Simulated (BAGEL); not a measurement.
# HF/6-311+G(d,p) (density fitting with qzvpp-jkfit) run of SiH2Cl2 (dichlorosilane (DCS))

Aim: the vertical electron affinity of SiH2Cl2 (dichlorosilane (DCS)) at HF/6-311+G** (density fitting with qzvpp-jkfit), from 2 runs. 

The calculation is run with BAGEL 1.2.2.

3 further runs of the same task are left out: 2 that didn't finish, 1 set aside as unsound or not needed. Runs told in other sessions of the task aren't counted.

**The experiment to reproduce.**

From NIST CCCBDB, for the gas: dipole moment 1.13 D.

How close the calculation comes is told below.

**1. Starting point**

SiH2Cl2 has 5 atoms, charge 0, and is taken as a singlet. SMILES: `Cl[SiH2]Cl`. Geometry: relaxed at PBE0-D4/def2-TZVP.

Bond lengths: Cl1–Si2 2.040 Å, Si2–Cl3 2.040 Å, Si2–H4 1.476 Å, Si2–H5 1.476 Å. Angles: Cl1–Si2–Cl3 110.1°, Cl1–Si2–H4 108.5°, Cl1–Si2–H5 108.5°, Cl3–Si2–H4 108.5°, Cl3–Si2–H5 108.5°, H4–Si2–H5 112.7°.

**2. A single-point energy at HF/6-311+G(d,p) (density fitting with qzvpp-jkfit)**

Input file input.json:

```json
{ "bagel" : [

{
  "title" : "molecule",
  "basis" : "6-311+gss.json",
  "df_basis" : "qzvpp-jkfit",
  "angstrom" : true,
  "geometry" : [
    { "atom" : "Cl", "xyz" : [      -1.036100,      -0.393400,       1.609300 ] },
    { "atom" : "Si", "xyz" : [       0.136800,      -0.071700,      -0.028900 ] },
    { "atom" : "Cl", "xyz" : [      -0.799200,       1.196800,      -1.324000 ] },
    { "atom" : "H", "xyz" : [       0.352000,      -1.362200,      -0.711200 ] },
    { "atom" : "H", "xyz" : [       1.396500,       0.556600,       0.413400 ] }
  ]
},

{
  "title" : "hf"
},

{
  "title" : "print",
  "file" : "orbitals.molden",
  "orbitals" : true
}

]}
```

The basis set 6-311+G** is read from a file made from the Basis Set Exchange's data (not shown).

On the command line:

```sh
$ BAGEL_NUM_THREADS=1 BAGEL input.json > input.out
```

Output:

```text
* using 1 threads per process

  ===============================================================
  ===============================================================

  *** Geometry ***

  { "atom" : "Cl", "xyz" : [     -1.957945,     -0.743418,      3.041136 ] },
  { "atom" : "Si", "xyz" : [      0.258515,     -0.135493,     -0.054613 ] },
  { "atom" : "Cl", "xyz" : [     -1.510269,      2.261624,     -2.501997 ] },
  { "atom" : "H", "xyz" : [      0.665184,     -2.574185,     -1.343973 ] },
  { "atom" : "H", "xyz" : [      2.639003,      1.051822,      0.781213 ] },

  Number of auxiliary basis functions:      420

  Since a DF basis is specified, we compute 2- and 3-index integrals:
    o Being stored without compression. Storage requirement is 0.035 GB

  Number of basis functions:      102
  Number of electrons      :       50

    * METHOD: MOLECULE                             0.18

  *** RHF ***

  === Nuclear Repulsion ===
   191.9634209879

      * DIIS with orbital gradients will be used.

  === RHF iteration (6-311+gss.json) ===
      0      -1209.13930979          0.01042291           0.09
      1      -1209.20636051          0.00425261           0.09
      2      -1209.21548681          0.00087075           0.09
      3      -1209.21619326          0.00017333           0.09
      4      -1209.21621782          0.00004945           0.09
      5      -1209.21622152          0.00001139           0.09
      6      -1209.21622170          0.00000192           0.09
      7      -1209.21622171          0.00000041           0.09
      8      -1209.21622171          0.00000010           0.09
      9      -1209.21622171          0.00000002           0.09
     10      -1209.21622171          0.00000001           0.09
    * SCF iteration converged.

    * Permanent dipole moment:
           (   -0.641951,     0.288131,     0.104515) a.u.

    * METHOD: HF                                   1.14

    * METHOD: PRINT                                0.03

  ===============================================================
```

It took 1.5 s on 1 thread of Arm Neoverse V1, shared host.

**3. The doublet anion at the same level**

Input file job.json:

```json
{ "bagel": [

{
  "title": "molecule",
  "basis": "6-311+gss.json",
  "df_basis": "qzvpp-jkfit",
  "angstrom": true,
  "geometry": [
    { "atom": "Cl", "xyz": [      -1.036100,      -0.393400,       1.609300 ] },
    { "atom": "Si", "xyz": [       0.136800,      -0.071700,      -0.028900 ] },
    { "atom": "Cl", "xyz": [      -0.799200,       1.196800,      -1.324000 ] },
    { "atom": "H", "xyz": [       0.352000,      -1.362200,      -0.711200 ] },
    { "atom": "H", "xyz": [       1.396500,       0.556600,       0.413400 ] }
  ]
},

{ "title": "uhf", "charge": -1, "nopen": 1 },

{ "title": "print", "file": "orbitals.molden", "orbitals": true }

]}
```

The basis set 6-311+G** is read from a file made from the Basis Set Exchange's data (not shown).

On the command line:

```sh
$ BAGEL_NUM_THREADS=1 BAGEL job.json > job.out
```

Output:

```text
* using 1 threads per process

  ===============================================================
  ===============================================================

  *** Geometry ***

  { "atom" : "Cl", "xyz" : [     -1.957945,     -0.743418,      3.041136 ] },
  { "atom" : "Si", "xyz" : [      0.258515,     -0.135493,     -0.054613 ] },
  { "atom" : "Cl", "xyz" : [     -1.510269,      2.261624,     -2.501997 ] },
  { "atom" : "H", "xyz" : [      0.665184,     -2.574185,     -1.343973 ] },
  { "atom" : "H", "xyz" : [      2.639003,      1.051822,      0.781213 ] },

  Number of auxiliary basis functions:      420

  Since a DF basis is specified, we compute 2- and 3-index integrals:
    o Being stored without compression. Storage requirement is 0.035 GB

  Number of basis functions:      102
  Number of electrons      :       50

    * METHOD: MOLECULE                             0.18

  *** Open-shell HF ***

  === Nuclear Repulsion ===
   191.9634209879

      * DIIS with orbital gradients will be used.

  === UHF iteration (6-311+gss.json) ===
      0      -1209.00682023          0.02220569           0.17
      1      -1209.11581116          0.01266635           0.17
      2      -1209.14033565          0.00388458           0.17
      3      -1209.14837822          0.00198224           0.17
      4      -1209.15411039          0.00104146           0.17
      5      -1209.15762766          0.00050715           0.17
      6      -1209.15934171          0.00019684           0.17
      7      -1209.15989499          0.00022747           0.16
      8      -1209.16023895          0.00019418           0.17
      9      -1209.16216251          0.00015560           0.17
     10      -1209.16191001          0.00011723           0.18
     11      -1209.16301557          0.00034267           0.18
     12      -1209.16286045          0.00012755           0.18
     13      -1209.16330721          0.00025133           0.17
     14      -1209.16334305          0.00011371           0.18
     15      -1209.16339281          0.00005189           0.17
     16      -1209.16339423          0.00000858           0.18
     17      -1209.16339566          0.00000223           0.18
     18      -1209.16339572          0.00000111           0.18
     19      -1209.16339576          0.00000074           0.18
     20      -1209.16339579          0.00000066           0.18
     21      -1209.16339580          0.00000041           0.18
     22      -1209.16339581          0.00000028           0.18
     23      -1209.16339581          0.00000011           0.18
     24      -1209.16339581          0.00000003           0.18
     25      -1209.16339581          0.00000001           0.18
    * SCF iteration converged.

    * S^2 (UHF) is 0.7504

    * Permanent dipole moment:
           (    3.801168,    -1.705858,    -0.619416) a.u.

    * METHOD: UHF                                  4.69

    * METHOD: PRINT                                0.03

  ===============================================================
```

Run time: 5.1 s. Hardware: 1 thread of Arm Neoverse V1, shared host.

**4. Results**

Level: HF/6-311+G** (density fitting with qzvpp-jkfit).

| quantity | value |
| --- | --- |
| singlet SiH2Cl2: total energy | -1209.21622 Eh |
| singlet SiH2Cl2: dipole moment | 1.81 D |
| singlet SiH2Cl2: HOMO energy | -12.48 eV |
| singlet SiH2Cl2: LUMO energy | 1.51 eV |
| singlet SiH2Cl2: HOMO–LUMO gap | 14.00 eV |
| doublet anion: total energy | -1209.16340 Eh |
| doublet anion: ⟨S²⟩ | 0.750 |
| vertical electron affinity (to the doublet anion) | -1.437 eV |

What this shows: The anion lies 1.44 eV (33 kcal/mol) above the neutral: the electron isn't bound at this level, and such a value depends on the basis. Hartree–Fock misses the correlation that binds many anions. At HF/6-311+G**: The measured dipole moment is 1.13 D (NIST CCCBDB); the computed value is 0.68 D (60 %) too high.
